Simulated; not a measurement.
With plane-wave PAW PBEsol, AlN in the zinc blende structure (F-43m) relaxes to a = 4.377 Å. Al has 4 nearest neighbours from 1.90 Å (tetrahedral); N has 4 nearest neighbours from 1.90 Å (tetrahedral). Its formation energy from the elements is -1.44 eV/atom, with no fitted shifts.

It is gapped at this level: 3.19 eV (indirect). The valence maximum lies at Γ and the conduction minimum at X (3 equivalent valleys). The screened hybrid HSE06 puts the gap at 4.55 eV. Electrons at the band edge weigh 0.32, 0.32, 0.52 mₑ (principal values).

The bulk modulus is 200 GPa. The relaxed-ion elastic constants in GPa are C11 = 286, C12 = 158, C44 = 179. The elastic constants imply a Debye temperature near 914 K. Perturbation theory gives ε∞ = 4.65. Born charges are Al +2.55, N -2.55 e.

Measured, for comparison: gap (eV) 5.34 [temperature not stated; as given in Daiki Deguchi, Kazunori Sato, Hiori Kino et al., Japanese Journal of Applied Physics (2016), arXiv:1512.06930] against 3.19; HSE06 4.55. The calculation is for a static lattice.

Symmetry was held in the PBEsol relaxation. The references are the lowest solids computed at this level, not always the standard phases (solids in place of the gases).

Potentials: the earlier of the program's two PAW sets. The files were generated under PBE; for other functionals the program regenerates the frozen cores, and for LDA and PBEsol the local potential too.
